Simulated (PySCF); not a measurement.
# C4H6: electronic excitations at several levels of theory

Aim: compute the electronic excitations of C4H6 (`C=CC=C`) at several levels, and see how far they spread and what each costs.

Programs: PySCF 2.14.0, with density-fitted response routines of our own. Each step states its level of theory. These are calculated values for one molecule in the gas phase, unless marked as measured. Atoms are numbered from 0 throughout.

**The experiment to reproduce.**

Muller, Mokrushina, Arlt, J. Chem. Eng. Data 57 (2012) 1231, supporting information reports: dipole moment (phase not stated) 0 D.

From NIST CCCBDB Release 22 (SRD 101), experimental polarizabilities, for the gas: polarisability 8.881 Å³.

Loos, Lipparini, Boggio-Pasqua, Scemama, Jacquemin (2019), arXiv:1912.04173, literature columns reports, for the gas: excitation to 3B u(pi->pi*) 3.22 eV; excitation to 3A g(pi->pi*) 4.91 eV; excitation to 1B u(pi->pi*) 5.92 eV; excitation to 1B g(pi->3s) 6.21 eV; excitation to 1A u(pi->3p, first) 6.64 eV; excitation to 1A u(pi->3p, second) 6.8 eV; excitation to 1B u(pi->3p) 7.07 eV.

How close the calculation comes is told below.

## (1) The starting structure

10 atoms, charge 0, multiplicity 1; geometry from: MMFF94s. The atoms were then displaced at random by about 0.03 Å, so the start is not that level's minimum.

Bonds of the start (Å): C0–C1 1.37, C1–C2 1.49, C2–C3 1.23, C0–H4 1.17, C0–H5 0.99, C1–H6 1.10, C2–H7 1.08, C3–H8 1.18, C3–H9 1.12.

## (2) Optimising the geometry at PBE0-D3(BJ)/def2-SVP

Job settings and geometry (Å):

```
{"job": {"xc": "PBE0", "basis": "def2-SVP", "d3": "d3bj", "grid": 1, "shake": 0.03, "kind": "geom"}, "charge": 0, "multiplicity": 1}
C      1.759010     0.135370    -0.644910
C      0.668650    -0.200420     0.114930
C     -0.746280     0.179890    -0.147350
C     -1.598090    -0.205270     0.646870
H      1.536530     0.825670    -1.556850
H      2.703880    -0.079410    -0.443870
H      0.925400    -0.828110     0.979920
H     -0.850290     0.838470    -0.994350
H     -2.721100     0.110070     0.494770
H     -1.553060    -0.853020     1.555260
```

Started as:

```
$ OMP_NUM_THREADS=1 python probes_run.py task.json out
```

One launch serves the whole session: the jobs run in the order shown.

Standard output:

```text
step   0  E = -155.64313776  max force = 0.198310
step   1  E = -155.67869619  max force = 0.052586
step   2  E = -155.68469000  max force = 0.018345
step   3  E = -155.68502759  max force = 0.012464
step   4  E = -155.68578544  max force = 0.004603
step   5  E = -155.68589207  max force = 0.001429
step   6  E = -155.68590194  max force = 0.001026
step   7  E = -155.68590722  max force = 0.000785
step   8  E = -155.68590947  max force = 0.000256
optimisation converged
```

It took 18 s on 1 thread of Arm Neoverse V1, shared host; peak memory 0.35 GiB.

Step by step:

| step | energy from step 0 (eV) | largest force component (eV/Å) |
| --- | --- | --- |
| 0 | 0.0000 | 10.1975 |
| 1 | -0.9676 | 2.7041 |
| 2 | -1.1307 | 0.9433 |
| 3 | -1.1399 | 0.6409 |
| 4 | -1.1605 | 0.2367 |
| 5 | -1.1634 | 0.0735 |
| 6 | -1.1637 | 0.0528 |
| 7 | -1.1638 | 0.0404 |
| 8 | -1.1639 | 0.0132 |

Close pairs (by a distance rule), those that changed most:

| bond | before (Å) | after (Å) | change (Å) |
| --- | --- | --- | --- |
| C2–C3 | 1.227 | 1.340 | +0.113 |
| C0–H5 | 0.990 | 1.092 | +0.103 |
| C3–H8 | 1.176 | 1.093 | -0.084 |
| C0–H4 | 1.165 | 1.095 | -0.070 |
| C1–C2 | 1.488 | 1.454 | -0.034 |
| C0–C1 | 1.371 | 1.340 | -0.031 |
| C3–H9 | 1.117 | 1.095 | -0.022 |
| C2–H7 | 1.078 | 1.097 | +0.019 |

The end geometry stands in the next job.

| at the end point | value |
| --- | --- |
| point group (found at 0.08 Å tolerance) | C2h |
| rotational constants (GHz, main isotopes) | 42.017, 4.420, 3.999 |
| dipole moment (D) | 0.00 |

## (3) Excited states and response: BHandHLYP/def2-SVPD

Job settings and geometry (Å):

```
{"job": {"kind": "uv", "xc": "BHandHLYP", "basis": "def2-SVPD", "ip": true}, "charge": 0, "multiplicity": 1}
C      1.619844     0.305379    -0.858871
C      0.734507    -0.078985     0.070564
C     -0.706309     0.064425    -0.065324
C     -1.595947    -0.323171     0.858593
H      1.293102     0.763258    -1.797983
H      2.694800     0.177585    -0.713786
H      1.094391    -0.532946     1.001999
H     -1.063894     0.522727    -0.995594
H     -2.669701    -0.191531     0.705880
H     -1.276146    -0.783506     1.798944
```

Level: TDDFT BHandHLYP/def2-SVPD, vertical, gas phase, core orbitals frozen in the response.

Standard output:

```text
coarse grid: 8064 points
cycle   1  E = -155.7391467460  dE =  3.519e-01  |g| = 2.324e-01  |ddm| = 4.516e+00
cycle   2  E = -155.7540810386  dE = -1.493e-02  |g| = 1.154e-01  |ddm| = 7.598e-01
cycle   3  E = -155.7576865665  dE = -3.606e-03  |g| = 2.974e-02  |ddm| = 2.458e-01
cycle   4  E = -155.7579563731  dE = -2.698e-04  |g| = 6.462e-03  |ddm| = 6.778e-02
cycle   5  E = -155.7579659978  dE = -9.625e-06  |g| = 2.124e-03  |ddm| = 1.210e-02
final grid: 77064 points
cycle   6  E = -155.7800413368  dE = -9.578e-06  |g| = 3.411e-03  |ddm| = 5.571e-02
cycle   7  E = -155.7800404271  dE =  9.097e-07  |g| = 3.949e-03  |ddm| = 1.155e-02
cycle   8  E = -155.7800445305  dE = -4.103e-06  |g| = 3.252e-04  |ddm| = 5.490e-03
cycle   9  E = -155.7800445578  dE = -2.730e-08  |g| = 5.314e-05  |ddm| = 5.267e-04
cycle  10  E = -155.7800445590  dE = -1.255e-09  |g| = 5.360e-06  |ddm| = 1.922e-04
cycle  11  E = -155.7800445591  dE = -2.780e-11  |g| = 1.433e-06  |ddm| = 2.477e-05
converged SCF energy = -155.7800445591

Static polarisability (au): isotropic 55.126, principal 34.437 44.337 86.603

Singlet excitations
state   eV       nm        f      main configurations
  1   5.9629    207.9   0.75667   H->L 0.98
  2   6.8300    181.5   0.00000   H->L+1 0.96
  3   7.0742    175.3   0.00078   H->L+2 0.68, H->L+3 0.29
  4   7.2648    170.7   0.05990   H->L+3 0.67, H->L+2 0.28
  5   7.5717    163.7   0.00001   H->L+4 0.90, H-1->L 0.09
  6   7.7527    159.9   0.00053   H-2->L 0.96
  7   8.2079    151.1   0.00001   H-1->L 0.88, H->L+4 0.08
  8   8.2856    149.6   0.00000   H->L+5 0.93
  9   8.7564    141.6   0.00000   H-3->L 0.61, H->L+6 0.24
 10   8.8183    140.6   0.00133   H-4->L 0.93

Triplet excitations (Tamm-Dancoff, eV): 3.0710 4.9557 6.7375 6.9880
Vertical ionisation energy (delta-SCF) = 8.7016 eV
```

Run time: 14 s. Hardware: 1 thread of Arm Neoverse V1, shared host; peak memory 0.52 GiB.

The orbitals next to the gap, with their largest atomic shares:

| orbital | eV | atoms |
| --- | --- | --- |
| HOMO−3 | -12.38 | C0 21 %, C3 21 %, H4 11 % |
| HOMO−2 | -11.21 | C2 21 %, C1 21 %, C3 11 % |
| HOMO−1 | -10.45 | C1 28 %, C2 28 %, C0 16 % |
| HOMO | -7.64 | C3 25 %, C0 25 %, C2 19 % |
| LUMO | 0.16 | C0 24 %, C3 24 %, C1 16 % |
| LUMO+1 | 1.56 | C3 21 %, C0 21 %, C2 11 % |
| LUMO+2 | 1.79 | C3 17 %, C0 17 %, H9 16 % |

With each of the 10 states as a Gaussian band of 0.4 eV half-width at 1/e, the curve within the window shown has maxima at 208 nm (ε 31,000), 171 nm (ε 2,500) L/(mol cm). Beyond the last state computed it falls off for lack of states. The curve at chosen wavelengths:

| nm | ε (L/mol/cm) |
| --- | --- |
| 136 | 31 |
| 140 | 53 |
| 144 | 42 |
| 147 | 24 |
| 151 | 20 |
| 155 | 98 |
| 159 | 430 |
| 163 | 1188 |
| 166 | 1889 |
| 170 | 2442 |
| 174 | 2192 |
| 178 | 1477 |
| 182 | 1033 |
| 185 | 1351 |
| 189 | 3392 |
| 193 | 8100 |
| 197 | 15418 |
| 201 | 23483 |
| 204 | 28185 |
| 208 | 30637 |
| 212 | 28254 |
| 216 | 22505 |
| 220 | 15732 |
| 223 | 11136 |
| 227 | 6406 |
| 231 | 3352 |

Ground-state properties from the same run:

| property | computed | measured |
| --- | --- | --- |
| dipole moment (D) | 0.00 | 0.00 |
| polarisability (Å³) | 8.17 | 8.88 |
| HOMO–LUMO gap (eV) | 7.81 | – |
| −ε(HOMO) (eV) | 7.64 | – |

Measured: unstated (gas or solution; conformer average); Muller, Mokrushina, Arlt, J. Chem. Eng. Data 57 (2012) 1231, supporting information; gas; NIST CCCBDB Release 22 (SRD 101), experimental polarizabilities.

Measured excitation energies, for comparison:

| state | eV | kind |
| --- | --- | --- |
| 3B_u(pi->pi*) | 3.22 | band maximum or as reported |
| 3A_g(pi->pi*) | 4.91 | band maximum or as reported |
| 1B_u(pi->pi*) | 5.92 | band maximum or as reported |
| 1B_g(pi->3s) | 6.21 | band maximum or as reported |
| 1A_u(pi->3p, first) | 6.64 | band maximum or as reported |
| 1A_u(pi->3p, second) | 6.80 | band maximum or as reported |
| 1B_u(pi->3p) | 7.07 | band maximum or as reported |

Sources: gas; Loos, Lipparini, Boggio-Pasqua, Scemama, Jacquemin (2019), arXiv:1912.04173, literature columns.

## (4) Ultraviolet spectrum: CAM-B3LYP/def2-SVPD

Same as in step 3 but for these lines:

```diff
@@ -1,2 +1,2 @@
-{"job": {"kind": "uv", "xc": "BHandHLYP", "basis": "def2-SVPD", "ip": true}, "charge": 0, "multiplicity": 1}
+{"job": {"kind": "uv", "xc": "CAM-B3LYP", "basis": "def2-SVPD", "ip": true}, "charge": 0, "multiplicity": 1}
 C      1.619844     0.305379    -0.858871
```

Level: TDDFT CAM-B3LYP/def2-SVPD, vertical, gas phase, core orbitals frozen in the response.

Standard output:

```text
coarse grid: 8064 points
cycle   1  E = -155.7354811259  dE =  3.296e-01  |g| = 2.240e-01  |ddm| = 4.997e+00
cycle   2  E = -155.7463691682  dE = -1.089e-02  |g| = 1.415e-01  |ddm| = 7.276e-01
cycle   3  E = -155.7518395118  dE = -5.470e-03  |g| = 1.869e-02  |ddm| = 2.711e-01
cycle   4  E = -155.7519649368  dE = -1.254e-04  |g| = 5.821e-03  |ddm| = 5.839e-02
cycle   5  E = -155.7519727568  dE = -7.820e-06  |g| = 2.212e-03  |ddm| = 1.204e-02
final grid: 77064 points
cycle   6  E = -155.7858597913  dE = -1.669e-05  |g| = 3.875e-03  |ddm| = 5.648e-02
cycle   7  E = -155.7858586125  dE =  1.179e-06  |g| = 4.535e-03  |ddm| = 1.350e-02
cycle   8  E = -155.7858639081  dE = -5.296e-06  |g| = 4.567e-04  |ddm| = 6.206e-03
cycle   9  E = -155.7858639609  dE = -5.272e-08  |g| = 6.705e-05  |ddm| = 7.106e-04
cycle  10  E = -155.7858639631  dE = -2.235e-09  |g| = 7.155e-06  |ddm| = 2.533e-04
cycle  11  E = -155.7858639632  dE = -6.258e-11  |g| = 2.040e-06  |ddm| = 3.583e-05
converged SCF energy = -155.7858639632

Static polarisability (au): isotropic 55.207, principal 34.570 45.076 85.976

Singlet excitations
state   eV       nm        f      main configurations
  1   5.9295    209.1   0.71505   H->L 0.98
  2   6.8376    181.3   0.00000   H->L+1 0.95
  3   7.0648    175.5   0.00018   H->L+2 0.66, H->L+3 0.30
  4   7.2873    170.1   0.06174   H->L+3 0.64, H->L+2 0.30
  5   7.3574    168.5   0.00002   H-2->L 0.96
  6   7.4099    167.3   0.00003   H->L+4 0.83, H-1->L 0.16
  7   8.1480    152.2   0.00001   H-1->L 0.81, H->L+4 0.15
  8   8.3030    149.3   0.00000   H->L+5 0.87
  9   8.4391    146.9   0.00000   H-3->L 0.83
 10   8.4884    146.1   0.00171   H-4->L 0.96

Triplet excitations (Tamm-Dancoff, eV): 3.1750 5.0483 6.7463 6.9354
Vertical ionisation energy (delta-SCF) = 8.9576 eV
```

Run time: 16 s. Hardware: 1 thread of Arm Neoverse V1, shared host; peak memory 0.55 GiB.

Key values: HOMO -8.06 eV, LUMO 0.19 eV; lowest singlet 5.93 eV.

## (5) Excited states and response: wB97X-D/def2-SVPD

Same as in step 4 but for these lines:

```diff
@@ -1,2 +1,2 @@
-{"job": {"kind": "uv", "xc": "CAM-B3LYP", "basis": "def2-SVPD", "ip": true}, "charge": 0, "multiplicity": 1}
+{"job": {"kind": "uv", "xc": "wB97X-D", "basis": "def2-SVPD", "ip": true}, "charge": 0, "multiplicity": 1}
 C      1.619844     0.305379    -0.858871
```

Method: TDDFT wB97X-D/def2-SVPD, vertical, gas phase, core orbitals frozen in the response.

Standard output:

```text
coarse grid: 8064 points
cycle   1  E = -155.7841263094  dE =  3.513e-01  |g| = 2.018e-01  |ddm| = 4.404e+00
cycle   2  E = -155.7954117654  dE = -1.129e-02  |g| = 1.005e-01  |ddm| = 5.686e-01
cycle   3  E = -155.7981629121  dE = -2.751e-03  |g| = 1.881e-02  |ddm| = 2.376e-01
cycle   4  E = -155.7983135204  dE = -1.506e-04  |g| = 3.393e-03  |ddm| = 7.138e-02
cycle   5  E = -155.7983175199  dE = -3.999e-06  |g| = 2.097e-03  |ddm| = 1.409e-02
final grid: 77064 points
cycle   6  E = -155.8258941214  dE = -4.348e-05  |g| = 2.685e-03  |ddm| = 7.530e-02
cycle   7  E = -155.8258945327  dE = -4.113e-07  |g| = 2.751e-03  |ddm| = 1.535e-02
cycle   8  E = -155.8258963978  dE = -1.865e-06  |g| = 2.651e-04  |ddm| = 3.771e-03
cycle   9  E = -155.8258964236  dE = -2.586e-08  |g| = 8.587e-05  |ddm| = 1.642e-03
cycle  10  E = -155.8258964260  dE = -2.408e-09  |g| = 1.520e-05  |ddm| = 1.811e-04
cycle  11  E = -155.8258964262  dE = -1.685e-10  |g| = 2.681e-06  |ddm| = 8.558e-05
converged SCF energy = -155.8258964262

Static polarisability (au): isotropic 55.456, principal 35.345 45.036 85.987

Singlet excitations
state   eV       nm        f      main configurations
  1   5.9374    208.8   0.71741   H->L 0.98
  2   7.1086    174.4   0.00000   H->L+1 0.93
  3   7.3134    169.5   0.00052   H-2->L 0.84
  4   7.4089    167.3   0.00080   H->L+2 0.55, H->L+3 0.28, H-2->L 0.14
  5   7.4660    166.1   0.00003   H->L+4 0.79, H-1->L 0.20
  6   7.6004    163.1   0.07933   H->L+3 0.61, H->L+2 0.31
  7   8.1718    151.7   0.00001   H-1->L 0.77, H->L+4 0.19
  8   8.4353    147.0   0.00000   H-3->L 0.86
  9   8.4698    146.4   0.00150   H-4->L 0.96
 10   8.6749    142.9   0.00000   H->L+5 0.87

Triplet excitations (Tamm-Dancoff, eV): 3.2695 5.1823 6.9702 7.1199
Vertical ionisation energy (delta-SCF) = 8.9114 eV
```

It took 14 s on 1 thread of Arm Neoverse V1, shared host; peak memory 0.54 GiB.

Key values: HOMO -8.60 eV, LUMO 0.85 eV; lowest singlet 5.94 eV.

## (6) Ultraviolet spectrum: LC-wPBE/def2-SVPD

Same as in step 5 but for these lines:

```diff
@@ -1,2 +1,2 @@
-{"job": {"kind": "uv", "xc": "wB97X-D", "basis": "def2-SVPD", "ip": true}, "charge": 0, "multiplicity": 1}
+{"job": {"kind": "uv", "xc": "LC-wPBE", "basis": "def2-SVPD", "ip": true}, "charge": 0, "multiplicity": 1}
 C      1.619844     0.305379    -0.858871
```

Method: TDDFT LC-wPBE/def2-SVPD, vertical, gas phase, core orbitals frozen in the response.

Standard output:

```text
coarse grid: 8064 points
cycle   1  E = -155.7251863670  dE =  4.185e-01  |g| = 1.907e-01  |ddm| = 4.481e+00
cycle   2  E = -155.7390995332  dE = -1.391e-02  |g| = 5.850e-02  |ddm| = 5.615e-01
cycle   3  E = -155.7402418594  dE = -1.142e-03  |g| = 2.591e-02  |ddm| = 1.960e-01
cycle   4  E = -155.7404591350  dE = -2.173e-04  |g| = 6.343e-03  |ddm| = 6.288e-02
cycle   5  E = -155.7404723311  dE = -1.320e-05  |g| = 2.699e-03  |ddm| = 1.330e-02
cycle   6  E = -155.7404754705  dE = -3.139e-06  |g| = 4.535e-04  |ddm| = 6.889e-03
final grid: 77064 points
cycle   7  E = -155.7694114456  dE = -1.372e-05  |g| = 2.629e-03  |ddm| = 3.917e-02
cycle   8  E = -155.7694128187  dE = -1.373e-06  |g| = 1.550e-03  |ddm| = 8.047e-03
cycle   9  E = -155.7694134763  dE = -6.576e-07  |g| = 1.899e-04  |ddm| = 2.773e-03
cycle  10  E = -155.7694134855  dE = -9.226e-09  |g| = 1.262e-04  |ddm| = 5.736e-04
cycle  11  E = -155.7694134902  dE = -4.719e-09  |g| = 1.210e-05  |ddm| = 2.437e-04
cycle  12  E = -155.7694134904  dE = -1.686e-10  |g| = 2.150e-06  |ddm| = 6.175e-05
converged SCF energy = -155.7694134904

Static polarisability (au): isotropic 53.601, principal 33.914 43.743 83.146

Singlet excitations
state   eV       nm        f      main configurations
  1   6.1308    202.2   0.74040   H->L 0.98
  2   7.4855    165.6   0.00096   H-2->L 0.94
  3   7.5307    164.6   0.00000   H->L+1 0.89
  4   7.8279    158.4   0.00016   H->L+3 0.47, H->L+2 0.46
  5   7.9900    155.2   0.00022   H->L+4 0.97
  6   8.0289    154.4   0.07820   H->L+2 0.45, H->L+3 0.44
  7   8.4452    146.8   0.00002   H-1->L 0.97
  8   8.5582    144.9   0.00137   H-4->L 0.93
  9   8.5896    144.3   0.00000   H-3->L 0.81, H-2->L+4 0.14
 10   9.1026    136.2   0.00000   H->L+5 0.83

Triplet excitations (Tamm-Dancoff, eV): 3.0979 4.8743 7.0333 7.4097
Vertical ionisation energy (delta-SCF) = 9.0315 eV
```

It took 21 s on 1 thread of Arm Neoverse V1, shared host; peak memory 0.52 GiB.

Key values: HOMO -9.40 eV, LUMO 1.31 eV; lowest singlet 6.13 eV.

## (7) Ultraviolet spectrum: PBE0/6-31G*

Same as in step 6 but for these lines:

```diff
@@ -1,2 +1,2 @@
-{"job": {"kind": "uv", "xc": "LC-wPBE", "basis": "def2-SVPD", "ip": true}, "charge": 0, "multiplicity": 1}
+{"job": {"kind": "uv", "xc": "PBE0", "basis": "6-31G*"}, "charge": 0, "multiplicity": 1}
 C      1.619844     0.305379    -0.858871
```

Method: TDDFT PBE0/6-31G*, vertical, gas phase, core orbitals frozen in the response.

Standard output:

```text
coarse grid: 8064 points
cycle   1  E = -155.7922155723  dE =  2.876e-01  |g| = 3.193e-01  |ddm| = 2.774e+00
cycle   2  E = -155.7986999366  dE = -6.484e-03  |g| = 2.854e-01  |ddm| = 6.349e-01
cycle   3  E = -155.8217091521  dE = -2.301e-02  |g| = 2.602e-02  |ddm| = 3.272e-01
cycle   4  E = -155.8217384920  dE = -2.934e-05  |g| = 2.418e-02  |ddm| = 4.083e-02
cycle   5  E = -155.8218903337  dE = -1.518e-04  |g| = 1.230e-03  |ddm| = 2.037e-02
cycle   6  E = -155.8218907022  dE = -3.685e-07  |g| = 8.234e-05  |ddm| = 1.480e-03
final grid: 77064 points
cycle   7  E = -155.7863517995  dE = -1.493e-05  |g| = 5.771e-03  |ddm| = 1.557e-02
cycle   8  E = -155.7863531783  dE = -1.379e-06  |g| = 5.439e-03  |ddm| = 1.205e-02
cycle   9  E = -155.7863615042  dE = -8.326e-06  |g| = 7.029e-04  |ddm| = 5.970e-03
cycle  10  E = -155.7863616306  dE = -1.264e-07  |g| = 1.010e-04  |ddm| = 6.481e-04
cycle  11  E = -155.7863616332  dE = -2.628e-09  |g| = 8.584e-06  |ddm| = 8.279e-05
cycle  12  E = -155.7863616332  dE = -2.024e-11  |g| = 1.211e-06  |ddm| = 1.576e-05
converged SCF energy = -155.7863616332

Static polarisability (au): isotropic 44.176, principal 15.541 38.497 78.491

Singlet excitations
state   eV       nm        f      main configurations
  1   6.1136    202.8   0.67153   H->L 0.98
  2   7.3945    167.7   0.00042   H-2->L 0.97
  3   7.4161    167.2   0.00002   H-1->L 0.59, H->L+1 0.39
  4   8.3673    148.2   0.00000   H->L+2 0.98
  5   8.4728    146.3   0.00043   H-4->L 0.97
  6   8.5038    145.8   0.00000   H-3->L 0.92
  7   8.7515    141.7   0.00000   H->L+3 0.94
  8   8.8673    139.8   0.00001   H->L+1 0.58, H-1->L 0.38
  9   8.9874    138.0   0.00008   H->L+4 0.97
 10  10.0445    123.4   0.00000   H->L+5 0.85, H-1->L+2 0.09

Triplet excitations (Tamm-Dancoff, eV): 3.1111 5.1471 6.9985 7.2980
```

Wall time 4.1 s (1 thread of Arm Neoverse V1, shared host); peak memory 0.38 GiB.

In short: HOMO -6.50 eV, LUMO -0.47 eV; lowest singlet 6.11 eV.

## (8) TDDFT and polarisability: PBE0/def2-SVP

Same as in step 7 but for these lines:

```diff
@@ -1,2 +1,2 @@
-{"job": {"kind": "uv", "xc": "PBE0", "basis": "6-31G*"}, "charge": 0, "multiplicity": 1}
+{"job": {"kind": "uv", "xc": "PBE0", "basis": "def2-SVP"}, "charge": 0, "multiplicity": 1}
 C      1.619844     0.305379    -0.858871
```

Level: TDDFT PBE0/def2-SVP, vertical, gas phase, core orbitals frozen in the response.

Standard output:

```text
coarse grid: 8064 points
cycle   1  E = -155.6330283490  dE =  2.509e-01  |g| = 2.763e-01  |ddm| = 3.155e+00
cycle   2  E = -155.6380647672  dE = -5.036e-03  |g| = 2.507e-01  |ddm| = 5.798e-01
cycle   3  E = -155.6560208137  dE = -1.796e-02  |g| = 1.971e-02  |ddm| = 2.825e-01
cycle   4  E = -155.6559860838  dE =  3.473e-05  |g| = 2.327e-02  |ddm| = 3.672e-02
cycle   5  E = -155.6561276722  dE = -1.416e-04  |g| = 1.274e-03  |ddm| = 2.063e-02
cycle   6  E = -155.6561280774  dE = -4.053e-07  |g| = 1.006e-04  |ddm| = 1.599e-03
final grid: 77064 points
cycle   7  E = -155.6805361269  dE = -1.394e-05  |g| = 5.400e-03  |ddm| = 1.914e-02
cycle   8  E = -155.6805368732  dE = -7.462e-07  |g| = 5.209e-03  |ddm| = 1.120e-02
cycle   9  E = -155.6805446029  dE = -7.730e-06  |g| = 7.007e-04  |ddm| = 5.765e-03
cycle  10  E = -155.6805447307  dE = -1.277e-07  |g| = 7.865e-05  |ddm| = 6.655e-04
cycle  11  E = -155.6805447323  dE = -1.612e-09  |g| = 6.583e-06  |ddm| = 7.493e-05
cycle  12  E = -155.6805447323  dE = -1.160e-11  |g| = 9.746e-07  |ddm| = 1.298e-05
converged SCF energy = -155.6805447323

Static polarisability (au): isotropic 47.138, principal 20.920 39.536 80.956

Singlet excitations
state   eV       nm        f      main configurations
  1   6.0345    205.5   0.68738   H->L 0.98
  2   7.2118    171.9   0.00056   H-2->L 0.98
  3   7.3228    169.3   0.00001   H-1->L 0.56, H->L+1 0.44
  4   7.7421    160.1   0.00004   H->L+2 0.98
  5   8.0576    153.9   0.00000   H->L+3 0.97
  6   8.3166    149.1   0.00003   H-3->L 0.94
  7   8.3298    148.8   0.00423   H->L+4 0.69, H-4->L 0.28
  8   8.4028    147.6   0.00009   H-4->L 0.70, H->L+4 0.28
  9   8.6808    142.8   0.00001   H->L+1 0.54, H-1->L 0.42
 10   9.4442    131.3   0.00000   H->L+5 0.89, H-1->L+2 0.08

Triplet excitations (Tamm-Dancoff, eV): 3.1056 5.1209 6.8071 7.1918
```

Wall time 5 s (1 thread of Arm Neoverse V1, shared host); peak memory 0.43 GiB.

This run: HOMO -6.74 eV, LUMO -0.75 eV; lowest singlet 6.03 eV.

## (9) TDDFT and polarisability: PBE0/def2-TZVP

Same as in step 8 but for these lines:

```diff
@@ -1,2 +1,2 @@
-{"job": {"kind": "uv", "xc": "PBE0", "basis": "def2-SVP"}, "charge": 0, "multiplicity": 1}
+{"job": {"kind": "uv", "xc": "PBE0", "basis": "def2-TZVP"}, "charge": 0, "multiplicity": 1}
 C      1.619844     0.305379    -0.858871
```

With the program's defaults for keys left out, this is: TDDFT PBE0/def2-TZVP, vertical, gas phase, core orbitals frozen in the response.

Standard output:

```text
coarse grid: 8064 points
cycle   1  E = -155.8282072283  dE =  2.779e-01  |g| = 3.251e-01  |ddm| = 2.220e+00
cycle   2  E = -155.8302269933  dE = -2.020e-03  |g| = 3.178e-01  |ddm| = 4.696e-01
cycle   3  E = -155.8574942394  dE = -2.727e-02  |g| = 3.071e-02  |ddm| = 2.681e-01
cycle   4  E = -155.8574756220  dE =  1.862e-05  |g| = 3.263e-02  |ddm| = 3.744e-02
cycle   5  E = -155.8577419340  dE = -2.663e-04  |g| = 1.492e-03  |ddm| = 1.969e-02
cycle   6  E = -155.8577424493  dE = -5.152e-07  |g| = 2.468e-04  |ddm| = 1.746e-03
final grid: 77064 points
cycle   7  E = -155.8479545455  dE = -3.321e-05  |g| = 5.974e-03  |ddm| = 4.673e-02
cycle   8  E = -155.8479544843  dE =  6.128e-08  |g| = 5.869e-03  |ddm| = 9.299e-03
cycle   9  E = -155.8479636187  dE = -9.134e-06  |g| = 7.380e-04  |ddm| = 4.491e-03
cycle  10  E = -155.8479637391  dE = -1.204e-07  |g| = 2.860e-04  |ddm| = 6.172e-04
cycle  11  E = -155.8479637593  dE = -2.019e-08  |g| = 1.479e-05  |ddm| = 1.816e-04
cycle  12  E = -155.8479637594  dE = -5.377e-11  |g| = 1.851e-06  |ddm| = 2.237e-05
converged SCF energy = -155.8479637594

Static polarisability (au): isotropic 53.381, principal 30.531 43.116 86.496

Singlet excitations
state   eV       nm        f      main configurations
  1   5.8289    212.7   0.67817   H->L 0.98
  2   7.0761    175.2   0.00001   H->L+1 0.62, H-1->L 0.38
  3   7.1310    173.9   0.00061   H-2->L 0.96
  4   7.4085    167.4   0.00001   H->L+2 0.97
  5   7.6557    162.0   0.00000   H->L+3 0.98
  6   7.8593    157.8   0.01617   H->L+4 0.97
  7   8.1696    151.8   0.00001   H-1->L 0.59, H->L+1 0.36
  8   8.2381    150.5   0.00000   H-3->L 0.95
  9   8.2982    149.4   0.00112   H-4->L 0.98
 10   8.9587    138.4   0.00000   H->L+5 0.93

Triplet excitations (Tamm-Dancoff, eV): 3.1057 5.0714 6.7307 6.9012
```

It took 12 s on 1 thread of Arm Neoverse V1, shared host; peak memory 0.64 GiB.

Key values: HOMO -6.80 eV, LUMO -0.90 eV; lowest singlet 5.83 eV.

(Part 1 of 2 ends here.)
